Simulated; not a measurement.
**AlHO (singlet): trial inputs and their diagnosis at scale of all distances = 1.324**

2 inputs are run for AlHO (singlet) as typed; the log has to tell whether the result can be used and what must change.

Program: an electronic-structure code, Gaussian basis. Level of theory: the settings change from run to run. These are calculated values, not measurements.

27 further runs of the same task are left out: 18 for a known fault of the program, 5 that didn't finish, 4 set aside as unsound or not needed.

**1. The system**

The geometry derives from a PBE0/def2-TZVP stationary point (not a proven minimum). All distances are scaled together.

3 atoms, charge 0, spin multiplicity 1.

Atoms are counted from 1 here; the program's logs count them from 0.

Bond lengths: Al1–O2 2.217 Å, O2–H3 1.258 Å. Angles: Al1–O2–H3 180.0°.

As a file:

```xyz
3

Al    0.0000    0.0000    1.8973
O     0.0000    0.0000   -0.3197
H     0.0000    0.0000   -1.5776
```

**2. Input 1**

Input file in.yaml:

```yaml
crystal:
  periodic: [false, false, false]
  atoms:
    - {symbol: Al, position_ang: [0.000000, 0.000000, 1.897281]}
    - {symbol: O, position_ang: [0.000000, 0.000000, -0.319717]}
    - {symbol: H, position_ang: [0.000000, 0.000000, -1.577565]}
basis:
  gaussian: {orbitals: "6-31G*"}
magnetization: {spin_polarized: false}
correlation: {method: ccsd_t, frozen_orbitals: {Al: 0}}
```

The run is started by

```bash
> dft run in.yaml --threads 1 --pin off --events-out ev --progress --plain --max-ram 2393MiB
```

What it wrote:

```text
Functional definition: HF
  name "HF"
  cite "Fock, Z. Phys. 61, 126 (1930) doi:10.1007/BF01340294"
  parent pbe
  exchange = exact_x
  correlation = 0
Error: "frozen_orbitals" has no count for O
```

It took 0.09 s on 1 thread of AMD EPYC 7R43, shared host.

What is wrong: The run was refused. The frozen-orbital counts are incomplete or too large. Cure: leave frozen_orbitals out, or give each element a count that its core has.

**3. Input 2**

Input file in.yaml:

```yaml
crystal:
  periodic: [false, false, false]
  atoms:
    - {symbol: Al, position_ang: [0.000000, 0.000000, 1.897281]}
    - {symbol: O, position_ang: [0.000000, 0.000000, -0.319717]}
    - {symbol: H, position_ang: [0.000000, 0.000000, -1.577565]}
basis:
  gaussian: {orbitals: 6-31G}
correlation: {method: fic_mrcisd_q_relaxed, electrons: all, active_space: {window: {electrons: 12, orbitals: 7}, states: [{multiplicity: 1, weights: [0.5, 1, 0.5]}, {multiplicity: 3, weights: [1]}]}}
```

Same command.

What it wrote:

```text
Functional definition: HF
  name "HF"
  cite "Fock, Z. Phys. 61, 126 (1930) doi:10.1007/BF01340294"
  parent pbe
  exchange = exact_x
  correlation = 0
434 factors; integrals over basis functions are off by at most 1.2e-7 eV
mean field evaluation 1: about -8628.1257 eV, gradient 4.4e1 eV
mean field evaluation 2: about -8628.1268 eV, gradient 4.4e1 eV
mean field evaluation 4: about -8632.4623 eV, gradient 3.0e0 eV
mean field evaluation 8: about -8632.5167 eV, gradient 1.6e-3 eV
mean field -8632.51674414 eV, -317.2391390170 hartree, gradient 6.4e-6 eV, S^2 0.000000; 0 other end points of the search recorded, 0 dependent functions left out
[... 1 line left out ...]
state -8631.82340087 eV, -317.2136591220 hartree
state -8630.29641716 eV, -317.1575435056 hartree
state -8628.38546845 eV, -317.0873174360 hartree
contracted CI cycle   1: correlation 0.00000000 eV, 0.0000000000 hartree, residual 1.94e1 eV
contracted CI cycle   2: correlation -4.08469930 eV, -0.1501099304 hartree, residual 6.47e0 eV
contracted CI cycle   3: correlation -4.93490470 eV, -0.1813544028 hartree, residual 3.32e0 eV
contracted CI cycle   4: correlation -5.09936532 eV, -0.1873982190 hartree, residual 1.20e0 eV
contracted CI cycle   5: correlation -5.11958158 eV, -0.1881411528 hartree, residual 4.63e-1 eV
contracted CI cycle   6: correlation -5.12306363 eV, -0.1882691158 hartree, residual 1.86e-1 eV
contracted CI cycle   7: correlation -5.12345776 eV, -0.1882835997 hartree, residual 5.45e-2 eV
contracted CI cycle   8: correlation -5.12348344 eV, -0.1882845435 hartree, residual 2.13e-2 eV
contracted CI cycle   9: correlation -5.12348903 eV, -0.1882847489 hartree, residual 8.87e-3 eV
contracted CI cycle  10: correlation -5.12348991 eV, -0.1882847815 hartree, residual 3.00e-3 eV
contracted CI cycle  11: correlation -5.12349002 eV, -0.1882847852 hartree, residual 1.19e-3 eV
contracted CI cycle  12: correlation -5.12349003 eV, -0.1882847858 hartree, residual 4.34e-4 eV
state -8631.82340087 eV, -317.2136591220 hartree; corrected -8637.63624802 eV, -317.4272773146 hartree
contracted CI cycle   1: correlation -0.00000000 eV, -0.0000000000 hartree, residual 1.75e1 eV
contracted CI cycle   2: correlation -3.53815251 eV, -0.1300247065 hartree, residual 4.22e0 eV
contracted CI cycle   3: correlation -3.80938728 eV, -0.1399924004 hartree, residual 1.65e0 eV
contracted CI cycle   4: correlation -3.84671064 eV, -0.1413640085 hartree, residual 5.08e-1 eV
contracted CI cycle   5: correlation -3.84961464 eV, -0.1414707286 hartree, residual 1.75e-1 eV
contracted CI cycle   6: correlation -3.84990400 eV, -0.1414813623 hartree, residual 5.47e-2 eV
contracted CI cycle   7: correlation -3.84993881 eV, -0.1414826415 hartree, residual 2.36e-2 eV
contracted CI cycle   8: correlation -3.84994243 eV, -0.1414827747 hartree, residual 5.60e-3 eV
contracted CI cycle   9: correlation -3.84994277 eV, -0.1414827874 hartree, residual 2.43e-3 eV
contracted CI cycle  10: correlation -3.84994281 eV, -0.1414827888 hartree, residual 6.26e-4 eV
state -8630.29641716 eV, -317.1575435056 hartree; corrected -8634.47839425 eV, -317.3112283289 hartree
contracted CI cycle   1: correlation 0.00000000 eV, 0.0000000000 hartree, residual 2.10e1 eV
contracted CI cycle   2: correlation -5.01174894 eV, -0.1841783765 hartree, residual 6.63e0 eV
contracted CI cycle   3: correlation -6.54278292 eV, -0.2404428373 hartree, residual 5.18e0 eV
contracted CI cycle   4: correlation -7.10546526 eV, -0.2611210321 hartree, residual 2.46e0 eV
contracted CI cycle   5: correlation -1.34757075 eV, -0.0495223115 hartree, residual 1.32e1 eV
contracted CI cycle   6: correlation -3.64759835 eV, -0.1340467669 hartree, residual 6.28e0 eV
contracted CI cycle   7: correlation 0.49946912 eV, 0.0183551515 hartree, residual 2.42e1 eV
contracted CI cycle   8: correlation -0.78227683 eV, -0.0287481433 hartree, residual 2.07e1 eV
contracted CI cycle   9: correlation -0.78140449 eV, -0.0287160854 hartree, residual 2.02e1 eV
[... 256 lines left out ...]
contracted CI cycle 266: correlation -4.01913120 eV, -0.1477003475 hartree, residual 5.30e0 eV
contracted CI cycle 267: correlation 2.84961624 eV, 0.1047214654 hartree, residual 2.73e1 eV
contracted CI cycle 268: correlation -2.86999263 eV, -0.1054702840 hartree, residual 1.24e1 eV
contracted CI cycle 269: correlation -2.92974210 eV, -0.1076660363 hartree, residual 1.22e1 eV
contracted CI cycle 270: correlation -2.86720024 eV, -0.1053676652 hartree, residual 1.24e1 eV
contracted CI cycle 271: correlation -2.92921978 eV, -0.1076468415 hartree, residual 1.23e1 eV
contracted CI cycle 272: correlation -2.86433301 eV, -0.1052622966 hartree, residual 1.24e1 eV
contracted CI cycle 273: correlation -2.92870783 eV, -0.1076280276 hartree, residual 1.24e1 eV
contracted CI cycle 274: correlation -2.86142139 eV, -0.1051552965 hartree, residual 1.24e1 eV
contracted CI cycle 275: correlation -2.92820971 eV, -0.1076097221 hartree, residual 1.25e1 eV
contracted CI cycle 276: correlation 6.44208940 eV, 0.2367424190 hartree, residual 2.70e1 eV
contracted CI cycle 277: correlation -3.56389786 eV, -0.1309708308 hartree, residual 6.33e0 eV
contracted CI cycle 278: correlation -5.33193506 eV, -0.1959449992 hartree, residual 7.71e0 eV
contracted CI cycle 279: correlation -6.72009434 eV, -0.2469589118 hartree, residual 4.69e0 eV
contracted CI cycle 280: correlation -7.15077566 eV, -0.2627861585 hartree, residual 2.14e0 eV
contracted CI cycle 281: correlation -1.21664556 eV, -0.0447108996 hartree, residual 1.52e1 eV
contracted CI cycle 282: correlation -3.00884123 eV, -0.1105728758 hartree, residual 9.90e0 eV
contracted CI cycle 283: correlation 0.22683132 eV, 0.0083358974 hartree, residual 2.38e1 eV
contracted CI cycle 284: correlation -0.08877994 eV, -0.0032626028 hartree, residual 2.27e1 eV
contracted CI cycle 285: correlation -0.08885969 eV, -0.0032655332 hartree, residual 2.27e1 eV
contracted CI cycle 286: correlation -0.08881903 eV, -0.0032640391 hartree, residual 2.27e1 eV
contracted CI cycle 287: correlation -0.08890367 eV, -0.0032671498 hartree, residual 2.27e1 eV
contracted CI cycle 288: correlation -0.08886164 eV, -0.0032656051 hartree, residual 2.27e1 eV
contracted CI cycle 289: correlation -0.08895181 eV, -0.0032689186 hartree, residual 2.27e1 eV
contracted CI cycle 290: correlation -0.08890830 eV, -0.0032673197 hartree, residual 2.27e1 eV
contracted CI cycle 291: correlation -0.08900472 eV, -0.0032708630 hartree, residual 2.27e1 eV
contracted CI cycle 292: correlation -0.08895963 eV, -0.0032692061 hartree, residual 2.27e1 eV
contracted CI cycle 293: correlation -0.08906319 eV, -0.0032730118 hartree, residual 2.27e1 eV
contracted CI cycle 294: correlation -0.08901640 eV, -0.0032712924 hartree, residual 2.27e1 eV
contracted CI cycle 295: correlation -0.08912819 eV, -0.0032754006 hartree, residual 2.27e1 eV
contracted CI cycle 296: correlation -0.08907957 eV, -0.0032736138 hartree, residual 2.27e1 eV
contracted CI cycle 297: correlation -0.08920094 eV, -0.0032780741 hartree, residual 2.27e1 eV
contracted CI cycle 298: correlation -0.08915033 eV, -0.0032762143 hartree, residual 2.27e1 eV
contracted CI cycle 299: correlation -0.08928299 eV, -0.0032810894 hartree, residual 2.27e1 eV
contracted CI cycle 300: correlation -0.08923022 eV, -0.0032791503 hartree, residual 2.27e1 eV
state -8628.38546845 eV, -317.0873174360 hartree; corrected -8628.47977874 eV, -317.0907832749 hartree
state -8630.42065815 eV, -317.1621092776 hartree
contracted CI cycle   1: correlation 0.00000000 eV, 0.0000000000 hartree, residual 1.75e1 eV
contracted CI cycle   2: correlation -3.54772683 eV, -0.1303765563 hartree, residual 4.25e0 eV
contracted CI cycle   3: correlation -3.83047587 eV, -0.1407673917 hartree, residual 1.70e0 eV
contracted CI cycle   4: correlation -3.86960984 eV, -0.1422055388 hartree, residual 5.14e-1 eV
contracted CI cycle   5: correlation -3.87255011 eV, -0.1423135918 hartree, residual 1.92e-1 eV
contracted CI cycle   6: correlation -3.87278752 eV, -0.1423223161 hartree, residual 4.18e-2 eV
contracted CI cycle   7: correlation -3.87280936 eV, -0.1423231188 hartree, residual 1.65e-2 eV
contracted CI cycle   8: correlation -3.87281193 eV, -0.1423232133 hartree, residual 5.27e-3 eV
contracted CI cycle   9: correlation -3.87281237 eV, -0.1423232294 hartree, residual 2.91e-3 eV
contracted CI cycle  10: correlation -3.87281243 eV, -0.1423232317 hartree, residual 7.66e-4 eV
state -8630.42065815 eV, -317.1621092776 hartree; corrected -8634.63327911 eV, -317.3169202428 hartree
WARN: 2 active orbitals are nearly empty or full. The corrections depend on them more than the energy does, and are more stable in an active space without them
WARN: the results are in doubt because the states' residual is 2.3e1 eV, above 2.3e-3 eV
Total energy: -8634.05656225 eV, -317.2957262888 hartree
In doubt: the states' residual is 2.3e1 eV, above 2.3e-3 eV
```

Run time: 28 s. Hardware: 1 thread of AMD EPYC 7R43, shared host.

What is wrong: The run did not converge.

**4. How the runs ended**

```csv
input,level,ended,cause,time
1,CCSD(T) on RHF/6-31G*,refused,the frozen-orbital counts are incomplete or too large,0.09 s
2,"MRCISD+Q(relaxed)(12,7)/6-31G",not converged,see the log,28 s
```

1 refused, 1 not converged.
